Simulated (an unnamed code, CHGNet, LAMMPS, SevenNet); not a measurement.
## Ladder of methods for the elastic constant C12 of antiferromagnetic bcc Cr

Reference value: 88 GPa (measured, 4 K, not corrected to a static lattice; as tabulated in Bienvenu et al. (2020), arXiv:2105.09651).

| level (code) | value (GPa) | cell (Å³/atom) | difference (%) |
|---|---|---|---|
| MEAM library.meam-Cr (LAMMPS) | 66.1 | 12.01 | -25 |
| CHGNet-r²SCAN (CHGNet) | 277 | 11.56 | +215 |
| SevenNet-l3i5 (SevenNet) | 212 | 11.61 | +141 |
| LDA (unnamed code) | 167 | 10.84 | +90 |
| PBE (unnamed code) | 59.3 | 11.77 | -33 |
| PBEsol (unnamed code) | 156 | 11.14 | +77 |

Leaving aside MEAM library.meam-Cr, which can be fitted to such values or carry a doubt: The best agreement in this table is that of PBE (-33 %). CHGNet-r²SCAN (+215 %) lies farthest from it. Every level misses the reference by more than 10 %. With LDA and PBEsol the moments vanished, so their values are for non-magnetic Cr and not for the antiferromagnet.

The reference has no zero-point or thermal correction, while the calculations are for a static lattice, so the differences are not the levels' errors alone. Spin-polarised runs: PBE (opposed moments). The crystal itself was run without spin with LDA, PBEsol. LDA, PBE, PBEsol: shear constants of such metals converge slowly with the k mesh. LDA, PBE, PBEsol: the commensurate order stands in for chromium's spin-density wave. Each level is taken at its own relaxed cell. The unnamed code's density-functional and Hartree–Fock values are scalar-relativistic unless marked +SOC, with PAW data made under PBE.

Empirical potentials (MEAM library.meam-Cr) are fitted to chosen data, which need not cover the solid at hand: agreement can be built in, and what lay outside the fit can be far off. Machine-learned potentials (CHGNet-r²SCAN, SevenNet-l3i5) are trained on DFT data, which may include these solids.

Differences are worked out from the printed values.

The unnamed code is a program for electronic structure.
